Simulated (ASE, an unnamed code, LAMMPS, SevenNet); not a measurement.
## How well does each level of theory give the vacancy formation energy of fcc Pd?

Reference value: 1.85 ± 0.2 eV (measured, no zero-point or thermal correction, monovacancy; as tabulated in Mehl and Papaconstantopoulos (1996), arXiv:mtrl-th/9602003).

```tsv
level (code)	value (eV)
EMT (ASE)	0.93
MEAM library.meam-Pd (LAMMPS)	1.35
SevenNet-0 (SevenNet)	___
SevenNet-l3i5 (SevenNet)	0.99
PBE (unnamed code)	___
r²SCAN (unnamed code)	1.21
```

Task: Some entries are withheld; supply them.

Result: 
- SevenNet-0 (SevenNet), value (eV): 0.91
- PBE (unnamed code), value (eV): 1.18

Differences against the reference: EMT -0.92 eV, MEAM library.meam-Pd -0.50 eV, SevenNet-0 -0.94 eV, SevenNet-l3i5 -0.86 eV, PBE -0.67 eV, r²SCAN -0.64 eV.

Leaving aside EMT, MEAM library.meam-Pd, which can be fitted to such values or carry a doubt: Nearest, and alike: r²SCAN (-0.64 eV), PBE (-0.67 eV). Farthest off: SevenNet-0 (-0.94 eV), SevenNet-l3i5 (-0.86 eV). No level tried lands within 0.4 eV. All 4 levels lie below the reference.

Sites in the supercell: EMT 108, MEAM library.meam-Pd 256, SevenNet-0 108, SevenNet-l3i5 108, PBE 256, r²SCAN 256. Each level is taken at its own relaxed cell. The unnamed code's density-functional and Hartree–Fock values are scalar-relativistic unless marked +SOC, with PAW data made under PBE.

Empirical potentials (EMT, MEAM library.meam-Pd) are fitted to chosen data, which need not cover the solid at hand: agreement can be built in, and what lay outside the fit can be far off. Machine-learned potentials (SevenNet-0, SevenNet-l3i5) are trained on DFT data, which may include these solids.

Differences are worked out from the printed values.
